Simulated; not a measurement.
# CHAl (triplet): correlated methods under varied settings at angle C2–Al1–H3 = 103.5°, part 2 of 2

Gaussian basis; the settings change from run to run. Earlier steps stand in the parts before.

### Step 7. NEVPT4(SD)(4,4)/6-31G

Contents of in.yaml:

```yaml
crystal:
  periodic: [false, false, false]
  atoms:
    - {symbol: Al, position_ang: [-0.381182, 0.000000, 0.420168]}
    - {symbol: C, position_ang: [0.805125, 0.000000, -1.084656]}
    - {symbol: H, position_ang: [0.609925, 0.000000, 1.677382]}
basis:
  gaussian: {orbitals: 6-31G}
magnetization: {spin_polarized: false, initial_magnetization: 2}
correlation: {method: fic_nevpt4_sd, electrons: all, active_space: {window: {electrons: 4, orbitals: 4}, states: [{multiplicity: 3, weights: [1, 1]}]}}
scf: {lower_state_search: off}
```

On the command line:

```bash
$ dft run in.yaml --threads 1 --pin off --events-out ev --progress --plain --max-ram 2393MiB
```

The program printed, shortened:

```text
Functional definition: HF
  name "HF"
  cite "Fock, Z. Phys. 61, 126 (1930) doi:10.1007/BF01340294"
  parent pbe
[...]
515 factors; integrals over basis functions are off by at most 1.2e-7 eV
[...]
mean field -7622.25490344 eV, -280.1127011514 hartree, gradient 1.8e-6 eV, S^2 2.000000; 0 other end points of the search recorded, 0 dependent functions left out
reference -7622.25490344 eV, -280.1127011514 hartree; 11, 9 occupied and 13, 15 virtual orbitals, 515 factors
state -7623.78022953 eV, -280.1687558513 hartree
state -7621.95392193 eV, -280.1016402849 hartree
state -7623.78022953 eV, -280.1687558513 hartree; corrected -7625.98466539 eV, -280.2497673751 hartree
state -7621.95392193 eV, -280.1016402849 hartree; corrected -7624.32878192 eV, -280.1889147798 hartree
Total energy: -7625.15672365 eV, -280.2193410774 hartree
Checks for a lower state left out: stability, starts, cluster_reference, orbital_swaps, neighbouring_geometries, increment
```

Wall time 0.48 s (1 thread of AMD EPYC 9R45, shared host).

From the report: 18 determinants; active occupations (of the averaged states) 1.55, 1.00, 1.00, 0.45.

### Step 8. MRCISD+Q(relaxed)(4,3)/cc-pVDZ

Contents of in.yaml:

```yaml
crystal:
  periodic: [false, false, false]
  atoms:
    - {symbol: Al, position_ang: [-0.381182, 0.000000, 0.420168]}
    - {symbol: C, position_ang: [0.805125, 0.000000, -1.084656]}
    - {symbol: H, position_ang: [0.609925, 0.000000, 1.677382]}
basis:
  gaussian: {orbitals: cc-pVDZ}
magnetization: {spin_polarized: false, initial_magnetization: 2}
correlation: {method: fic_mrcisd_q_relaxed, electrons: outside_noble_gas, active_space: {window: {electrons: 4, orbitals: 3}}}
```

The command is unchanged.

The program printed, shortened:

```text
Functional definition: HF
  name "HF"
  cite "Fock, Z. Phys. 61, 126 (1930) doi:10.1007/BF01340294"
  parent pbe
[...]
357 factors; integrals over basis functions are off by at most 1.1e-3 eV
[...]
mean field -7623.42613583 eV, -280.1557431481 hartree, gradient 7.1e-6 eV, S^2 2.000000; 15 other end points of the search recorded, 0 dependent functions left out
reference -7623.42613583 eV, -280.1557431481 hartree; 11, 9 occupied and 26, 28 virtual orbitals, 357 factors
state -7623.42613583 eV, -280.1557431481 hartree
contracted CI cycle   1: correlation 0.00000000 eV, 0.0000000000 hartree, residual 1.51e1 eV
contracted CI cycle   2: correlation -4.39744967 eV, -0.1616032947 hartree, residual 2.82e0 eV
contracted CI cycle   3: correlation -4.64276750 eV, -0.1706185585 hartree, residual 1.40e0 eV
contracted CI cycle   4: correlation -4.70886512 eV, -0.1730476015 hartree, residual 7.81e-1 eV
[...]
contracted CI cycle  11: correlation -4.25301028 eV, -0.1562952449 hartree, residual 6.96e-3 eV
contracted CI cycle  12: correlation -4.25301166 eV, -0.1562952956 hartree, residual 3.14e-3 eV
contracted CI cycle  13: correlation -4.25301199 eV, -0.1562953079 hartree, residual 1.59e-3 eV
contracted CI cycle  14: correlation -4.25301207 eV, -0.1562953109 hartree, residual 7.63e-4 eV
contracted CI cycle  15: correlation -4.25301209 eV, -0.1562953116 hartree, residual 3.88e-4 eV
contracted CI cycle  16: correlation -4.25301210 eV, -0.1562953118 hartree, residual 2.15e-4 eV
contracted CI cycle  17: correlation -4.25301210 eV, -0.1562953119 hartree, residual 1.08e-4 eV
state -7623.22578361 eV, -280.1483803396 hartree; corrected -7628.18060455 eV, -280.3304666506 hartree
state -7623.42613583 eV, -280.1557431481 hartree; corrected -7628.95112278 eV, -280.3587826734 hartree
WARN: 1 active orbitals are nearly empty or full. The corrections depend on them more than the energy does, and are more stable in an active space without them
Total energy: -7628.95112278 eV, -280.3587826734 hartree
```

Wall time 1.2 s (1 thread of AMD EPYC 9R45, shared host).

From the report: 4 determinants; active occupations 2.00, 1.00, 1.00. The report marks this result as in doubt.

### Step 9. NEVPT2(6,7)/6-31G

Contents of in.yaml:

```yaml
crystal:
  periodic: [false, false, false]
  atoms:
    - {symbol: Al, position_ang: [-0.381182, 0.000000, 0.420168]}
    - {symbol: C, position_ang: [0.805125, 0.000000, -1.084656]}
    - {symbol: H, position_ang: [0.609925, 0.000000, 1.677382]}
basis:
  gaussian: {orbitals: 6-31G}
magnetization: {spin_polarized: false, initial_magnetization: 2}
correlation: {method: sc_nevpt2, electrons: outside_noble_gas, active_space: {window: {electrons: 6, orbitals: 7}, states: [{multiplicity: 3, weights: [0.5, 1]}], root: 1}}
```

Launched as before.

The program printed, shortened:

```text
Functional definition: HF
  name "HF"
  cite "Fock, Z. Phys. 61, 126 (1930) doi:10.1007/BF01340294"
  parent pbe
[...]
515 factors; integrals over basis functions are off by at most 1.2e-7 eV
[...]
mean field -7622.25490344 eV, -280.1127011514 hartree, gradient 1.8e-6 eV, S^2 2.000000; 12 other end points of the search recorded, 0 dependent functions left out
reference -7622.25490344 eV, -280.1127011514 hartree; 11, 9 occupied and 13, 15 virtual orbitals, 515 factors
state -7624.51231123 eV, -280.1956593578 hartree
state -7622.98972876 eV, -280.1397054837 hartree
state -7624.51231123 eV, -280.1956593578 hartree; corrected -7625.57622773 eV, -280.2347575680 hartree
state -7622.98972876 eV, -280.1397054837 hartree; corrected -7623.97610440 eV, -280.1759541199 hartree
state -7624.51308793 eV, -280.1956879007 hartree
state -7622.95381309 eV, -280.1383856074 hartree
[...]
state -7624.51308793 eV, -280.1956879007 hartree; corrected -7625.58787220 eV, -280.2351854943 hartree
state -7622.95381309 eV, -280.1383856074 hartree; corrected -7623.98807660 eV, -280.1763940905 hartree
state -7624.42666204 eV, -280.1925118078 hartree
state -7622.69800398 eV, -280.1289847961 hartree
state -7624.42666204 eV, -280.1925118078 hartree; corrected -7625.62055530 eV, -280.2363865759 hartree
state -7622.69800398 eV, -280.1289847961 hartree; corrected -7624.05703602 eV, -280.1789283024 hartree
state -7624.42666204 eV, -280.1925118078 hartree; corrected -7625.62055530 eV, -280.2363865759 hartree
state -7622.69800398 eV, -280.1289847961 hartree; corrected -7624.05703602 eV, -280.1789283024 hartree
the orbitals are reached from a further start. From the first start the search ends at -7623.47346651 eV, -280.1574825185 hartree
WARN: the results are in doubt because another end's mean lies 0.223 eV lower, and its corrected mean 0.069 eV higher
Total energy: -7624.05703602 eV, -280.1789283024 hartree
In doubt: another end's mean lies 0.223 eV lower, and its corrected mean 0.069 eV higher
```

Wall time 5 s (1 thread of AMD EPYC 9R45, shared host).

From the report: 600 determinants; active occupations (of the averaged states) 1.94, 1.49, 1.21, 0.99, 0.20, 0.15, 0.03. The program marks this result as in doubt; its last lines say why.

### Step 10. CCSDT/6-31G

Changes to in.yaml since step 9:

```diff
@@ -9,2 +9,3 @@
 magnetization: {spin_polarized: false, initial_magnetization: 2}
-correlation: {method: sc_nevpt2, electrons: outside_noble_gas, active_space: {window: {electrons: 6, orbitals: 7}, states: [{multiplicity: 3, weights: [0.5, 1]}], root: 1}}
+hamiltonian: {xc: {name: PBE0}}
+correlation: {method: ccsdt, electrons: outside_noble_gas}
```

Launched as before.

The program printed, shortened:

```text
Functional definition: PBE0
  name "PBE0"
  cite "Adamo & Barone, J. Chem. Phys. 110, 6158 (1999) doi:10.1063/1.478522"
  cite "Perdew, Burke & Ernzerhof, Phys. Rev. Lett. 77, 3865 (1996) doi:10.1103/PhysRevLett.77.3865"
  parent pbe
[...]
515 factors; integrals over basis functions are off by at most 1.2e-7 eV
[...]
mean field -7638.06622370 eV, -280.6937564539 hartree, gradient 2.1e-6 eV, S^2 2.000000; 4 other end points of the search recorded, 0 dependent functions left out
unrestricted determinant -7623.67527296 eV, -280.1648987687 hartree, S^2 2.8486
6 core orbitals not correlated: weight in the atoms' cores, before any rotation towards them, 1.000 or more for the frozen orbitals, at most 0.000 for the correlated occupied ones
reference -7621.86897709 eV, -280.0985186198 hartree; 5, 3 occupied and 13, 15 virtual orbitals, 515 factors
second order -3.10934793 eV of doubles, -0.20902162 eV of singles
cycle   1  -3.41133234 eV  change   -1.6e-1 eV  update   1.1e-1
[...]
cycle  32  -4.15259168 eV  change    2.0e-7 eV  update   5.4e-7
WARN: these amplitudes may be one of several solutions (largest doubles amplitude 0.27, level shift 0.32 eV)
Total energy: -7626.02156878 eV, -280.2511235495 hartree
```

It took 1.8 s on 1 thread of AMD EPYC 9R45, shared host.

From the report: correlation -4.1526 eV; T1 0.069; largest double amplitude 0.27. The orbitals are Kohn-Sham ones, so correlation energy and T1 don't compare with those on Hartree-Fock orbitals. The report flags that the cluster equations may have other roots.

### Step 11. The runs in one table

Where basis and cores are those of an earlier FCI/6-31G run (-7626.0908 eV), and the state is the same kind, the miss against it is given. † marks a result that the program doubts.

| level | correlated | functions | energy (eV) | from FCI (meV) | time |
| --- | --- | --- | --- | --- | --- |
| BCCD on ROHF/6-31G † | outside noble gas | 24 | -7625.8764 | 214.4 | 0.48 s |
| CISD/def2-TZVP | outside noble gas | 74 | -7629.2084 |  | 5.5 s |
| HF/6-31G |  | 24 | -7622.2548 | 3836.0 | 0.21 s |
| CASSCF(4,7)/STO-3G (beside a point charge) |  | 15 | -7532.6080 |  | 0.21 s |
| MRCISD+Q(2,4)/6-31G | outside noble gas | 24 | -7626.1675 | -76.7 | 0.75 s |
| NEVPT4(SD)(4,4)/6-31G (mean of several states) | all | 24 | -7625.1567 |  | 0.48 s |
| MRCISD+Q(relaxed)(4,3)/cc-pVDZ † | outside noble gas | 37 | -7628.9511 |  | 1.2 s |
| NEVPT2(6,7)/6-31G (excited root 1 of an average) † | outside noble gas | 24 | -7624.0570 |  | 5 s |
| CCSDT/6-31G (on PBE0 orbitals) † | outside noble gas | 24 | -7626.0216 | 69.2 | 1.8 s |

### Step 12. What came out

This closing draws on all 2 parts.

```
quantity                  value
    runs                      9
quickest       HF/6-31G, 0.21 s
 slowest  CISD/def2-TZVP, 5.5 s
```

**Reading.** Total energies in different bases, with other cores or another treatment of relativity can't be set against each other. CISD/def2-TZVP took 26 times as long as HF/6-31G; the jobs differ in more than the method. Among the correlated runs with a miss given, it spans -77 to +214 meV. Hartree-Fock, CASSCF and CASCI lack dynamic correlation by design. Cores frozen from Kohn-Sham orbitals shift the total energy.
